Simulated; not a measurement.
According to r²SCAN+D4 (plane waves, PAW), Sr in the fcc (Cu type) structure (Fm-3m) relaxes to a = 6.080 Å. Sr has 12 nearest neighbours from 4.30 Å (cuboctahedral).

Electronic character: metallic (no gap).

Measured, for comparison: a (Å) 6.045 [static lattice; 0 K; as given in Gábor I. Csonka, John P. Perdew, Adrienn Ruzsinszky et al., Physical Review B (2009), arXiv:0903.4037] against 6.080. The calculation is for a static lattice.

The r²SCAN+D4 relaxation kept the symmetry of its start. The pairwise dispersion correction was not fitted to metals. Spin–orbit coupling is left out wherever it is not named.

Potentials: the later of the program's two PAW sets.
